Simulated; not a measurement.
In DFT-PBEsol with PAW potentials, P in the black phosphorus structure (Cmce) relaxes to a = 3.318 Å, b = 10.303 Å, c = 4.193 Å. P has 3 nearest neighbours from 2.23 Å (trigonal pyramidal).

Electronic character: no gap, with almost no states at the Fermi level (zero-gap or semimetallic).

Measured, for comparison: gap (eV) 0.35 [temperature not stated; as given in arXiv:1807.05623] against 0.00; V (Å³/atom) 18.97 [temperature not stated; as given in S. Appalakondaiah, G. Vaitheeswaran, S. Lebègue et al., Physical Review B (2012), arXiv:1211.3512] against 17.92. The calculation is for a static lattice.

The cell was relaxed with PBEsol under the symmetry of its start. A crystal of weakly bound layers computed without a dispersion correction: the cell and the soft elastic constants depend strongly on that.

Potentials: the earlier of the program's two PAW sets. The files were generated under PBE; for other functionals the program regenerates the frozen cores, and for LDA and PBEsol the local potential too.
